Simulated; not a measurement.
# AlSiH+ (quartet): correlated methods under varied settings

What do other methods and options give for AlSiH+ (quartet) at this geometry, and how long do they take?

The runs use an electronic-structure code, Gaussian basis; the settings change from run to run.

21 further runs of the same task are left out: 7 that didn't finish, 14 set aside as unsound or not needed. Runs told in other sessions of the task aren't counted.

### 1 The system

The geometry is a PBE0/def2-TZVP stationary point (not a proven minimum) of the parent state, kept for this charge and spin.

3 atoms, charge 1, spin multiplicity 4.

Atoms are counted from 1 here; the program's logs count them from 0.

Bond lengths: Si1–Al2 2.333 Å, Al2–H3 1.599 Å. Angles: Si1–Al2–H3 180.0°.

Geometry (Å):

```xyz
3
AlHSi
Si    0.00000    0.00000    2.08860
Al    0.00000    0.00000   -0.24487
H     0.00000    0.00000   -1.84373
```

### 2 CCSD/6-31G*

in.yaml

```yaml
crystal:
  periodic: [false, false, false]
  atoms:
    - {symbol: Si, position_ang: [0.000000, 0.000000, 2.088600]}
    - {symbol: Al, position_ang: [0.000000, 0.000000, -0.244867]}
    - {symbol: H, position_ang: [0.000000, 0.000000, -1.843733]}
basis:
  gaussian: {orbitals: "6-31G*"}
total_charge: 1
magnetization: {spin_polarized: true, initial_magnetization: 3}
hamiltonian: {xc: {name: PBE}}
correlation: {method: ccsd, electrons: outside_noble_gas}
accuracy: high
output: {forces: true}
```

Run with:

```console
dft run in.yaml --threads 1 --pin off --events-out ev --progress --plain --max-ram 2393MiB
```

What it wrote (excerpt; [...] marks lines left out):

```text
Functional definition: PBE
  name "PBE"
  cite "Perdew, Burke & Ernzerhof, Phys. Rev. Lett. 77, 3865 (1996) doi:10.1103/PhysRevLett.77.3865"
  parent pbe
[...]
686 factors; integrals over basis functions are off by at most 3.2e-9 eV
[...]
mean field -14470.94252427 eV, -531.7973290098 hartree, gradient 4.3e-8 eV, S^2 3.751233; 0 other end points of the search recorded, 0 dependent functions left out
10 core orbitals not correlated: weight in the atoms' cores, before any rotation towards them, 1.000 or more for the frozen orbitals, at most 0.000 for the correlated occupied ones
reference -14450.09024592 eV, -531.0310219147 hartree; 5, 2 occupied and 25, 28 virtual orbitals, 686 factors
second order -2.52376847 eV of doubles, -0.25172524 eV of singles
cycle   1  -3.12078668 eV  change   -3.5e-1 eV  update   5.9e-2
[...]
cycle  24  -3.28434127 eV  change  -5.2e-10 eV  update  8.7e-10
[...]
Total energy: -14453.37458719 eV, -531.1517192302 hartree
Atom 0 at     0.000000     0.000000     2.088600 Å, force    -0.000000     0.000000    -0.469033 eV/Å
Atom 1 at     0.000000     0.000000    -0.244867 Å, force    -0.000000    -0.000000     0.126167 eV/Å
Atom 2 at     0.000000     0.000000    -1.843733 Å, force    -0.000000     0.000000     0.342865 eV/Å
Dipole moment:     0.000000    -0.000000    -0.378933 e Å
```

Wall time 8.5 s (1 thread of Arm Neoverse V1, shared host).

From the report: ⟨S²⟩ of the determinant 3.751 (pure quartet: 3.75); correlation -3.2843 eV; T1 0.035; largest double amplitude 0.06. The orbitals are Kohn-Sham ones, so correlation energy and T1 don't compare with those on Hartree-Fock orbitals.

### 3 NEVPT2(3,5)/def2-SVP

in.yaml

```yaml
crystal:
  periodic: [false, false, false]
  atoms:
    - {symbol: Si, position_ang: [0.000000, 0.000000, 2.088600]}
    - {symbol: Al, position_ang: [0.000000, 0.000000, -0.244867]}
    - {symbol: H, position_ang: [0.000000, 0.000000, -1.843733]}
basis:
  gaussian: {orbitals: def2-SVP}
total_charge: 1
magnetization: {spin_polarized: false, initial_magnetization: 3}
correlation: {method: sc_nevpt2, electrons: outside_noble_gas, active_space: {window: {electrons: 3, orbitals: 5}}}
```

Same command.

What it wrote:

```text
Functional definition: HF
  name "HF"
  cite "Fock, Z. Phys. 61, 126 (1930) doi:10.1007/BF01340294"
  parent pbe
  exchange = exact_x
  correlation = 0
377 factors; integrals over basis functions are off by at most 1.0e-3 eV
mean field evaluation 1: about -14445.9417 eV, gradient 6.3e0 eV
mean field evaluation 2: about -14445.9436 eV, gradient 6.3e0 eV
mean field evaluation 4: about -14446.7340 eV, gradient 1.3e0 eV
mean field evaluation 8: about -14446.8234 eV, gradient 1.9e-1 eV
mean field -14446.82546117 eV, -530.9110432880 hartree, gradient 3.1e-6 eV, S^2 3.750000; 0 other end points of the search recorded, 0 dependent functions left out
reference -14446.82546117 eV, -530.9110432880 hartree; 15, 12 occupied and 26, 29 virtual orbitals, 377 factors
state -14446.96418753 eV, -530.9161413876 hartree
state -14446.96418753 eV, -530.9161413876 hartree; corrected -14449.24538505 eV, -530.9999738504 hartree
Total energy: -14449.24538505 eV, -530.9999738504 hartree
```

It took 1.7 s on 1 thread of Arm Neoverse V1, shared host.

From the report: 4 determinants; active occupations 1.00, 0.99, 0.99, 0.01, 0.01.

### 4 MRCISD+Q(relaxed)(5,4)/STO-3G

in.yaml

```yaml
crystal:
  periodic: [false, false, false]
  atoms:
    - {symbol: Si, position_ang: [0.000000, 0.000000, 2.088600]}
    - {symbol: Al, position_ang: [0.000000, 0.000000, -0.244867]}
    - {symbol: H, position_ang: [0.000000, 0.000000, -1.843733]}
basis:
  gaussian: {orbitals: STO-3G}
total_charge: 1
magnetization: {spin_polarized: false, initial_magnetization: 3}
correlation: {method: fic_mrcisd_q_relaxed, electrons: valence, active_space: {window: {electrons: 5, orbitals: 4}}}
```

Same command.

What it wrote (excerpt; [...] marks lines left out):

```text
Functional definition: HF
  name "HF"
  cite "Fock, Z. Phys. 61, 126 (1930) doi:10.1007/BF01340294"
  parent pbe
[...]
196 factors; integrals over basis functions are off by at most 9.7e-5 eV
[...]
mean field -14283.79484637 eV, -524.9197787002 hartree, gradient 6.0e-6 eV, S^2 3.750000; 0 other end points of the search recorded, 0 dependent functions left out
reference -14283.79484637 eV, -524.9197787002 hartree; 15, 12 occupied and 4, 7 virtual orbitals, 196 factors
state -14283.79484637 eV, -524.9197787002 hartree
contracted CI cycle   1: correlation 0.00000000 eV, 0.0000000000 hartree, residual 6.24e0 eV
contracted CI cycle   2: correlation -1.34630498 eV, -0.0494757953 hartree, residual 1.50e0 eV
contracted CI cycle   3: correlation -1.46793672 eV, -0.0539456796 hartree, residual 6.99e-1 eV
contracted CI cycle   4: correlation -1.48772352 eV, -0.0546728310 hartree, residual 3.59e-1 eV
contracted CI cycle   5: correlation -1.49290165 eV, -0.0548631237 hartree, residual 1.11e-1 eV
contracted CI cycle   6: correlation -1.49341462 eV, -0.0548819750 hartree, residual 3.89e-2 eV
contracted CI cycle   7: correlation -1.49347384 eV, -0.0548841515 hartree, residual 1.73e-2 eV
contracted CI cycle   8: correlation -1.49348609 eV, -0.0548846014 hartree, residual 5.56e-3 eV
contracted CI cycle   9: correlation -1.49348732 eV, -0.0548846467 hartree, residual 1.42e-3 eV
contracted CI cycle  10: correlation -1.49348740 eV, -0.0548846495 hartree, residual 4.54e-4 eV
state -14283.79484637 eV, -524.9197787002 hartree; corrected -14285.40903598 eV, -524.9790990741 hartree
WARN: 1 active orbitals are nearly empty or full. The corrections depend on them more than the energy does, and are more stable in an active space without them
Total energy: -14285.40903598 eV, -524.9790990741 hartree
```

It took 0.42 s on 1 thread of Arm Neoverse V1, shared host.

From the report: 2 determinants; active occupations 2.00, 1.00, 1.00, 1.00. The report marks this result as in doubt.

### 5 CASSCF(7,8)/6-31G

in.yaml

```yaml
crystal:
  periodic: [false, false, false]
  atoms:
    - {symbol: Si, position_ang: [0.000000, 0.000000, 2.088600]}
    - {symbol: Al, position_ang: [0.000000, 0.000000, -0.244867]}
    - {symbol: H, position_ang: [0.000000, 0.000000, -1.843733]}
basis:
  gaussian: {orbitals: 6-31G}
total_charge: 1
magnetization: {spin_polarized: false, initial_magnetization: 3}
correlation: {active_space: {window: {electrons: 7, orbitals: 8}}}
accuracy: high
output: {forces: true}
```

Launched as before.

What it wrote (excerpt; [...] marks lines left out):

```text
Functional definition: HF
  name "HF"
  cite "Fock, Z. Phys. 61, 126 (1930) doi:10.1007/BF01340294"
  parent pbe
[...]
568 factors; integrals over basis functions are off by at most 3.3e-9 eV
[...]
mean field -14450.06787260 eV, -531.0301997102 hartree, gradient 6.6e-8 eV, S^2 3.750000; 0 other end points of the search recorded, 0 dependent functions left out
reference -14450.06787260 eV, -531.0301997102 hartree; 15, 12 occupied and 13, 16 virtual orbitals, 568 factors
state -14451.17238209 eV, -531.0707896852 hartree
[...]
Total energy: -14451.17238209 eV, -531.0707896852 hartree
Atom 0 at     0.000000     0.000000     2.088600 Å, force     0.000000    -0.000000     0.482006 eV/Å
Atom 1 at     0.000000     0.000000    -0.244867 Å, force    -0.000000     0.000000    -0.499861 eV/Å
Atom 2 at     0.000000     0.000000    -1.843733 Å, force     0.000000    -0.000000     0.017855 eV/Å
Dipole moment:     0.000000    -0.000000    -0.430219 e Å
```

Run time: 8.5 s. Hardware: 1 thread of Arm Neoverse V1, shared host.

From the report: 1,568 determinants; active occupations 1.97, 1.95, 1.00, 1.00, 0.99, 0.04, 0.02, 0.01.

### 6 CCSDT on ROHF/cc-pVDZ

Edit in.yaml of step 5 so:

```diff
@@ -7,7 +7,6 @@
 basis:
-  gaussian: {orbitals: 6-31G}
+  gaussian: {orbitals: cc-pVDZ}
 total_charge: 1
 magnetization: {spin_polarized: false, initial_magnetization: 3}
-correlation: {active_space: {window: {electrons: 7, orbitals: 8}}}
-accuracy: high
+correlation: {method: ccsdt, electrons: outside_noble_gas, diis_vectors: 1}
 output: {forces: true}
```

The command is unchanged.

What it wrote (excerpt; [...] marks lines left out):

```text
Functional definition: HF
  name "HF"
  cite "Fock, Z. Phys. 61, 126 (1930) doi:10.1007/BF01340294"
  parent pbe
[...]
746 factors; integrals over basis functions are off by at most 2.1e-7 eV
[...]
mean field -14451.62963318 eV, -531.0875933528 hartree, gradient 9.9e-7 eV, S^2 3.750000; 1 other end points of the search recorded, 0 dependent functions left out
[...]
determinant -14451.62963318 eV, -531.0875933528 hartree, with singles and doubles -14454.82231986 eV, -531.2049224245 hartree
determinant -14448.29490349 eV, -530.9650442974 hartree, with singles and doubles -14451.47749847 eV, -531.0820025055 hartree
10 core orbitals not correlated: weight in the atoms' cores, before any rotation towards them, 1.000 or more for the frozen orbitals, at most 0.000 for the correlated occupied ones
reference -14451.62963318 eV, -531.0875933528 hartree; 5, 2 occupied and 26, 29 virtual orbitals, 746 factors
second order -2.41584374 eV of doubles, -0.02035218 eV of singles
cycle   1  -2.92489142 eV  change   -4.9e-1 eV  update   7.9e-2
[...]
cycle  38  -3.35521546 eV  change   -1.7e-7 eV  update   2.2e-7
[...]
Total energy: -14454.98484864 eV, -531.2108952467 hartree
Atom 0 at     0.000000     0.000000     2.088600 Å, force    -0.000000     0.000000     0.010909 eV/Å
Atom 1 at     0.000000     0.000000    -0.244867 Å, force     0.000000    -0.000000    -0.417760 eV/Å
Atom 2 at     0.000000     0.000000    -1.843733 Å, force     0.000000     0.000000     0.406851 eV/Å
Dipole moment:     0.000000    -0.000000    -0.320078 e Å
```

Run time: 21 s. Hardware: 1 thread of Arm Neoverse V1, shared host; peak memory 0.28 GiB.

From the report: correlation -3.3552 eV; T1 0.048; largest double amplitude 0.07.

### 7 All runs side by side

Where basis and cores are those of an earlier FCI/6-31G run (-14451.8738 eV), and the records show the same count of frozen orbitals and kind of state, the miss against it is given; a blank cell means that this couldn't be shown. † marks a result that the program doubts.

```csv
level,correlated,functions,energy (eV),from FCI (meV),time
CCSD/6-31G* (on PBE orbitals),outside noble gas,40,-14453.3746,,8.5 s
"NEVPT2(3,5)/def2-SVP",outside noble gas,41,-14449.2454,,1.7 s
"MRCISD+Q(relaxed)(5,4)/STO-3G †",valence,19,-14285.4090,,0.42 s
"CASSCF(7,8)/6-31G",,28,-14451.1724,701.5,8.5 s
CCSDT on ROHF/cc-pVDZ,outside noble gas,41,-14454.9848,,21 s
```

### 8 Summary of results

```
quantity                                    value
    runs                                        5
quickest  MRCISD+Q(relaxed)(5,4)/STO-3G †, 0.42 s
 slowest              CCSDT on ROHF/cc-pVDZ, 21 s
```

What this shows: Total energies in different bases, with other cores or another treatment of relativity can't be set against each other. CCSDT on ROHF/cc-pVDZ took 49 times as long as MRCISD+Q(relaxed)(5,4)/STO-3G †; the jobs differ in more than the method. Hartree-Fock, CASSCF and CASCI lack dynamic correlation by design.
